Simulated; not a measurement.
**Data sheet: SnSe (DFT)**

SnSe:
```yaml
crystal:
  lattice:
    - [11.67329, 0.00000, 0.00000]
    - [0.00000, 4.12266, 0.00000]
    - [0.00000, 0.00000, 4.65041]
  atoms:
    - { symbol: Sn, position: [0.12090, 0.25000, 0.12286] }
    - { symbol: Sn, position: [0.37910, 0.75000, 0.62286] }
    - { symbol: Sn, position: [0.87910, 0.75000, 0.87714] }
    - { symbol: Sn, position: [0.62090, 0.25000, 0.37714] }
    - { symbol: Se, position: [0.85278, 0.25000, 0.48553] }
    - { symbol: Se, position: [0.64722, 0.75000, 0.98553] }
    - { symbol: Se, position: [0.14722, 0.75000, 0.51447] }
    - { symbol: Se, position: [0.35278, 0.25000, 0.01447] }
```

Space group Pnma (No. 62); conventional cell a = 11.673 Å, b = 4.123 Å, c = 4.650 Å, α = 90.00°, β = 90.00°, γ = 90.00°.

Method: the unnamed program at the r²SCAN+D4 level (PAW). Geometry: relaxed at this level of theory. Other levels are named where they apply.

Cell and energy:

| Property | Result |
|---|---|
| Volume per atom | 27.98 Å³ |
| Density | 5.87 g/cm³ |
| Formation energy from the elements (no fitted shifts) | -479 meV/atom |

Electronic structure:

| Quantity | Result |
|---|---|
| Band gap | 0.98 eV (indirect) |
| Valence-band maximum | on the Γ–Z line, 65 % of the way from Γ (k = 0.000, 0.000, 0.326 in fractions of the reciprocal vectors) |
| Conduction-band minimum | on the Y–Γ line, 32 % of the way from Y (k = 0.000, 0.341, 0.000 in fractions of the reciprocal vectors) (2 equivalent valleys) |
| Smallest direct gap on the standard path | 1.32 eV |
| Electron effective mass | 0.19, 0.19, 0.73 mₑ (principal values) |
| Hole effective mass | 0.18, 0.60, 0.72 mₑ (principal values) |
| HSE06 gap on the r²SCAN+D4 cell | 1.13 eV |

Measured values beside these (the calculation is for a static lattice, so differences also hold thermal and zero-point effects unless the basis says static lattice):

| quantity | measured | r²SCAN+D4 | basis and source |
|---|---|---|---|
| gap (eV) | 0.91 | 0.98 (no spin–orbit coupling); HSE06 1.13 | compiled measured gap; kind and temperature not stated; temperature not stated; as given in Manish Kothakonda, Aaron D. Kaplan, Eric B. Isaacs et al., ACS Materials Au (2022), arXiv:2208.02841 |

The r²SCAN+D4 relaxation kept the symmetry of its start. The references are the lowest solids computed at this level, not always the standard phases. Scalar-relativistic: spin–orbit coupling is off unless named, which matters more the heavier the elements.

Potentials: the later of the program's two PAW sets.
